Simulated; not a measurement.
# CH5 (doublet): from Hartree-Fock to the top rungs at distance C1–H5 along a hydrogen transfer = 1.090 Å, 6-31G, part 2 of 2

Gaussian basis; 6-31G, core rule «outside noble gas», up to 1 orbitals frozen. Earlier steps stand in the parts before.

### 10 CASSCF and MRCISD+Q, 3 electrons in 3 orbitals

The input, in.yaml:

```yaml
crystal:
  periodic: [false, false, false]
  atoms:
    - {symbol: C, position_ang: [-0.139039, 0.000000, 0.000000]}
    - {symbol: H, position_ang: [-0.502245, 1.027301, 0.000000]}
    - {symbol: H, position_ang: [-0.502245, -0.513650, 0.889668]}
    - {symbol: H, position_ang: [-0.502245, -0.513650, -0.889669]}
    - {symbol: H, position_ang: [0.950578, 0.000000, 0.000000]}
    - {symbol: H, position_ang: [2.212961, 0.000000, 0.000000]}
basis:
  gaussian: {orbitals: 6-31G}
magnetization: {spin_polarized: false, initial_magnetization: 1}
correlation: {method: fic_mrcisd_q, electrons: outside_noble_gas, active_space: {window: {electrons: 3, orbitals: 3}}}
```

The run is started by

```sh
dft run in.yaml --threads 1 --pin off --events-out ev --progress --plain --max-ram 2393MiB
```

Log, cut to the lines that bear on the results:

```text
Functional definition: HF
  name "HF"
  cite "Fock, Z. Phys. 61, 126 (1930) doi:10.1007/BF01340294"
  parent pbe
[...]
287 factors; integrals over basis functions are off by at most 3.5e-4 eV
[...]
mean field -1106.31958841 eV, -40.6564949838 hartree, gradient 3.8e-6 eV, S^2 0.750000; 0 other end points of the search recorded, 0 dependent functions left out
reference -1106.31958841 eV, -40.6564949838 hartree; 6, 5 occupied and 13, 14 virtual orbitals, 287 factors
state -1106.76203863 eV, -40.6727547296 hartree
contracted CI cycle   1: correlation 0.00000000 eV, 0.0000000000 hartree, residual 1.36e1 eV
contracted CI cycle   2: correlation -2.65541169 eV, -0.0975845795 hartree, residual 2.63e0 eV
contracted CI cycle   3: correlation -2.76694790 eV, -0.1016834600 hartree, residual 6.23e-1 eV
contracted CI cycle   4: correlation -2.77376666 eV, -0.1019340448 hartree, residual 1.38e-1 eV
[...]
contracted CI cycle   3: correlation -2.77987326 eV, -0.1021584579 hartree, residual 6.94e-1 eV
contracted CI cycle   4: correlation -2.78914232 eV, -0.1024990899 hartree, residual 1.79e-1 eV
contracted CI cycle   5: correlation -2.78983788 eV, -0.1025246512 hartree, residual 6.08e-2 eV
contracted CI cycle   6: correlation -2.78991733 eV, -0.1025275708 hartree, residual 2.15e-2 eV
contracted CI cycle   7: correlation -2.78992674 eV, -0.1025279166 hartree, residual 6.23e-3 eV
contracted CI cycle   8: correlation -2.78992751 eV, -0.1025279448 hartree, residual 1.89e-3 eV
contracted CI cycle   9: correlation -2.78992757 eV, -0.1025279471 hartree, residual 5.68e-4 eV
state -1106.74880870 eV, -40.6722685383 hartree; corrected -1109.67437862 eV, -40.7797812500 hartree
state -1106.74880870 eV, -40.6722685383 hartree; corrected -1109.67437862 eV, -40.7797812500 hartree
WARN: the results are in doubt because another end's mean lies 0.013 eV lower, and its corrected mean 0.009 eV higher
Total energy: -1109.67437862 eV, -40.7797812500 hartree
In doubt: another end's mean lies 0.013 eV lower, and its corrected mean 0.009 eV higher
```

Wall time 0.33 s (1 thread of Arm Neoverse V2, shared host).

From the report: 9 determinants; active occupations 1.98, 1.00, 0.02. The program marks this result as in doubt; its last lines say why.

### 11 CASSCF and NEVPT2, 3 electrons in 3 orbitals

Changes to in.yaml since step 10:

```diff
@@ -12,2 +12,2 @@
 magnetization: {spin_polarized: false, initial_magnetization: 1}
-correlation: {method: fic_mrcisd_q, electrons: outside_noble_gas, active_space: {window: {electrons: 3, orbitals: 3}}}
+correlation: {method: sc_nevpt2, electrons: outside_noble_gas, active_space: {window: {electrons: 3, orbitals: 3}}}
```

Launched as before.

Log, cut to the lines that bear on the results:

```text
Functional definition: HF
  name "HF"
  cite "Fock, Z. Phys. 61, 126 (1930) doi:10.1007/BF01340294"
  parent pbe
[...]
287 factors; integrals over basis functions are off by at most 3.5e-4 eV
[...]
mean field -1106.31958841 eV, -40.6564949838 hartree, gradient 3.8e-6 eV, S^2 0.750000; 0 other end points of the search recorded, 0 dependent functions left out
reference -1106.31958841 eV, -40.6564949838 hartree; 6, 5 occupied and 13, 14 virtual orbitals, 287 factors
state -1106.76203863 eV, -40.6727547296 hartree
state -1106.76203863 eV, -40.6727547296 hartree; corrected -1109.17590742 eV, -40.7614627714 hartree
state -1106.74880870 eV, -40.6722685383 hartree
state -1106.74880870 eV, -40.6722685383 hartree; corrected -1109.14395369 eV, -40.7602884933 hartree
state -1106.76203863 eV, -40.6727547296 hartree; corrected -1109.17590742 eV, -40.7614627714 hartree
[...]
Total energy: -1109.17590742 eV, -40.7614627714 hartree
```

Wall time 0.67 s (1 thread of Arm Neoverse V2, shared host).

From the report: 9 determinants; active occupations 1.98, 1.00, 0.02.

### 12 CASSCF and MRCISD+Q, 9 electrons in 9 orbitals

Changes to in.yaml since step 11:

```diff
@@ -12,2 +12,2 @@
 magnetization: {spin_polarized: false, initial_magnetization: 1}
-correlation: {method: sc_nevpt2, electrons: outside_noble_gas, active_space: {window: {electrons: 3, orbitals: 3}}}
+correlation: {method: fic_mrcisd_q, electrons: outside_noble_gas, active_space: {window: {electrons: 9, orbitals: 9}, shells: [{species: C, l: s, shell: 2}, {species: C, l: p, shell: 2}, {species: H, l: s, shell: 1}]}}
```

The command is unchanged.

Log, cut to the lines that bear on the results:

```text
Functional definition: HF
  name "HF"
  cite "Fock, Z. Phys. 61, 126 (1930) doi:10.1007/BF01340294"
  parent pbe
[...]
441 factors; integrals over basis functions are off by at most 1.1e-7 eV
[...]
mean field -1106.31964880 eV, -40.6564972030 hartree, gradient 3.9e-6 eV, S^2 0.750000; 0 other end points of the search recorded, 0 dependent functions left out
reference -1106.31964880 eV, -40.6564972030 hartree; 6, 5 occupied and 13, 14 virtual orbitals, 441 factors
state -1108.60615763 eV, -40.7405248527 hartree
contracted CI cycle   1: correlation 0.00000000 eV, 0.0000000000 hartree, residual 8.14e0 eV
contracted CI cycle   2: correlation -1.01443567 eV, -0.0372798231 hartree, residual 1.77e0 eV
contracted CI cycle   3: correlation -1.06217862 eV, -0.0390343442 hartree, residual 3.08e-1 eV
contracted CI cycle   4: correlation -1.06357838 eV, -0.0390857845 hartree, residual 6.88e-2 eV
contracted CI cycle   5: correlation -1.06364413 eV, -0.0390882006 hartree, residual 1.43e-2 eV
contracted CI cycle   6: correlation -1.06364664 eV, -0.0390882930 hartree, residual 3.03e-3 eV
contracted CI cycle   7: correlation -1.06364676 eV, -0.0390882976 hartree, residual 5.88e-4 eV
state -1108.60615763 eV, -40.7405248527 hartree; corrected -1109.68941407 eV, -40.7803337926 hartree
Total energy: -1109.68941407 eV, -40.7803337926 hartree
Checks for a lower state left out: starts, orbital_swaps
```

Wall time 3.6 s (1 thread of Arm Neoverse V2, shared host); peak memory 0.31 GiB.

From the report: 8,036 determinants; active occupations 1.98, 1.98, 1.98, 1.98, 1.00, 0.02, 0.02, 0.02, 0.02.

### 13 CASSCF and NEVPT2, 9 electrons in 9 orbitals

Changes to in.yaml since step 12:

```diff
@@ -12,2 +12,2 @@
 magnetization: {spin_polarized: false, initial_magnetization: 1}
-correlation: {method: fic_mrcisd_q, electrons: outside_noble_gas, active_space: {window: {electrons: 9, orbitals: 9}, shells: [{species: C, l: s, shell: 2}, {species: C, l: p, shell: 2}, {species: H, l: s, shell: 1}]}}
+correlation: {method: sc_nevpt2, electrons: outside_noble_gas, active_space: {window: {electrons: 9, orbitals: 9}, shells: [{species: C, l: s, shell: 2}, {species: C, l: p, shell: 2}, {species: H, l: s, shell: 1}]}}
```

Same command.

Log:

```text
Functional definition: HF
  name "HF"
  cite "Fock, Z. Phys. 61, 126 (1930) doi:10.1007/BF01340294"
  parent pbe
  exchange = exact_x
  correlation = 0
441 factors; integrals over basis functions are off by at most 1.1e-7 eV
mean field evaluation 1: about -1105.1900 eV, gradient 1.6e1 eV
mean field evaluation 2: about -1105.1858 eV, gradient 1.6e1 eV
mean field evaluation 4: about -1106.2884 eV, gradient 2.1e0 eV
mean field evaluation 8: about -1106.3196 eV, gradient 6.7e-3 eV
mean field -1106.31964880 eV, -40.6564972030 hartree, gradient 3.9e-6 eV, S^2 0.750000; 0 other end points of the search recorded, 0 dependent functions left out
reference -1106.31964880 eV, -40.6564972030 hartree; 6, 5 occupied and 13, 14 virtual orbitals, 441 factors
state -1108.60615763 eV, -40.7405248527 hartree
state -1108.60615763 eV, -40.7405248527 hartree; corrected -1109.43701051 eV, -40.7710581327 hartree
Total energy: -1109.43701051 eV, -40.7710581327 hartree
Checks for a lower state left out: starts, orbital_swaps
```

Wall time 2.4 s (1 thread of Arm Neoverse V2, shared host).

From the report: 8,036 determinants; active occupations 1.98, 1.98, 1.98, 1.98, 1.00, 0.02, 0.02, 0.02, 0.02.

### 14 Full CI

Changes to in.yaml since step 13:

```diff
@@ -12,2 +12,2 @@
 magnetization: {spin_polarized: false, initial_magnetization: 1}
-correlation: {method: sc_nevpt2, electrons: outside_noble_gas, active_space: {window: {electrons: 9, orbitals: 9}, shells: [{species: C, l: s, shell: 2}, {species: C, l: p, shell: 2}, {species: H, l: s, shell: 1}]}}
+correlation: {method: fci, electrons: outside_noble_gas}
```

Launched as before.

Log:

```text
Functional definition: HF
  name "HF"
  cite "Fock, Z. Phys. 61, 126 (1930) doi:10.1007/BF01340294"
  parent pbe
  exchange = exact_x
  correlation = 0
441 factors; integrals over basis functions are off by at most 1.1e-7 eV
mean field evaluation 1: about -1105.1900 eV, gradient 1.6e1 eV
mean field evaluation 2: about -1105.1858 eV, gradient 1.6e1 eV
mean field evaluation 4: about -1106.2884 eV, gradient 2.1e0 eV
mean field evaluation 8: about -1106.3196 eV, gradient 6.7e-3 eV
mean field -1106.31964880 eV, -40.6564972030 hartree, gradient 3.9e-6 eV, S^2 0.750000; 0 other end points of the search recorded, 0 dependent functions left out
mean field evaluation 16: about -1106.3625 eV, gradient 4.5e-1 eV
1 core orbitals not correlated: weight in the atoms' cores, before any rotation towards them, 1.000 or more for the frozen orbitals, at most 0.000 for the correlated occupied ones
reference -1106.31964880 eV, -40.6564972030 hartree; 5, 4 occupied and 13, 14 virtual orbitals, 441 factors
state -1109.69152944 eV, -40.7804115308 hartree
Total energy: -1109.69152944 eV, -40.7804115308 hartree
```

Run time: 83 s. Hardware: 1 thread of Arm Neoverse V2, shared host; peak memory 1.2 GiB.

From the report: 13,106,016 determinants, symmetry A'.

### 15 Natural occupations

Natural occupations of the FCI state about the gap (report; correlated orbitals 1 to 10): 1.981, 1.968, 1.968, 1.968, 1.000, 0.023, 0.023, 0.022, 0.020, 0.006. The count of effectively unpaired electrons, Σ n²(2 − n)², is 1.02; a single determinant of this spin has 1.

### 16 All levels against the top one

The yardstick is full CI for this spin, exact in this basis with these frozen cores. Rows without a time come out of other runs: HF, MP2 and CCSD of CCSD(T), CCSDT of CCSDT(Q), CASSCF and MRCISD of the multireference runs.

Differences are taken before rounding.

| method | energy from the lowest RHF (meV) | from FCI (meV) | time |
| --- | --- | --- | --- |
| RHF | 0.0 | +3371.9 |  |
| UHF | -47.6 | +3324.3 |  |
| RMP2 | -2770.9 | +601.0 |  |
| UMP2 | -2776.8 | +595.1 |  |
| CISD | -3180.7 | +191.2 | 0.33 s |
| RCCSD | -3315.8 | +56.1 |  |
| UCCSD | -3316.2 | +55.7 |  |
| RCCSD(T) | -3362.8 | +9.1 | 0.27 s |
| UCCSD(T) | -3362.8 | +9.1 | 0.27 s |
| BCCD(T) | -3362.8 | +9.1 | 0.36 s |
| RCCSDT | -3369.3 | +2.6 |  |
| UCCSDT | -3369.4 | +2.6 |  |
| RCCSDT(Q) | -3371.8 | +0.1 | 2.4 s |
| UCCSDT(Q) | -3371.8 | +0.1 | 2 s |
| RCCSDTQ | -3371.7 | +0.3 | 23 s |
| CASSCF pair | -442.5 | +2929.5 |  |
| NEVPT2 pair | -2856.3 | +515.6 | 0.67 s |
| CASSCF valence | -2286.6 | +1085.4 |  |
| NEVPT2 valence | -3117.4 | +254.5 | 2.4 s |
| MRCISD valence | -3350.2 | +21.7 |  |
| MRCISD+Q valence | -3369.8 | +2.1 | 3.6 s |
| FCI | -3371.9 | 0 | 83 s |

Among the levels timed on like hardware and quicker than the yardstick, those that no quicker one beats, quickest first: RCCSD(T) (0.27 s, +9.1 meV); UCCSDT(Q) (2 s, +0.1 meV). Runs this short are mostly start-up, so their order is noise.

Not comparable, so not listed: CASSCF and MRCISD+Q, 3 electrons in 3 orbitals (they don't share determinant, frozen orbitals or solution with the rows shown, or repeat one).

### 17 Results

What follows sums up all 2 parts.

| quantity | value |
| --- | --- |
| FCI below the RHF energy | -3.3719 eV |
| RMP2 from FCI | +601.0 meV |
| UMP2 from FCI | +595.1 meV |
| RCCSD from FCI | +56.1 meV |
| RCCSD(T) from FCI | +9.1 meV |
| UCCSD(T) from FCI | +9.1 meV |
| RCCSDT(Q) from FCI | +0.1 meV |
| UCCSDT(Q) from FCI | +0.1 meV |
| NEVPT2 pair from FCI | +515.6 meV |
| NEVPT2 valence from FCI | +254.5 meV |
| MRCISD+Q valence from FCI | +2.1 meV |
| levels within 1 kcal/mol (43 meV) | RCCSD(T), UCCSD(T), BCCD(T), RCCSDT, UCCSDT, RCCSDT(Q), UCCSDT(Q), RCCSDTQ, MRCISD valence, MRCISD+Q valence |
| T1 diagnostic | 0.013 |
| effectively unpaired electrons | 1.02 |

What this shows: RCCSD(T) misses by +9.1 meV, 0.3 % of the correlation energy. One determinant dominates. Of the multireference levels listed MRCISD+Q valence comes nearest in total energy (+2.1 meV), which doesn't show that its space is the better one. These misses are within one basis, not against nature; the frozen cores of restricted and unrestricted runs differ, which can shift their rows.
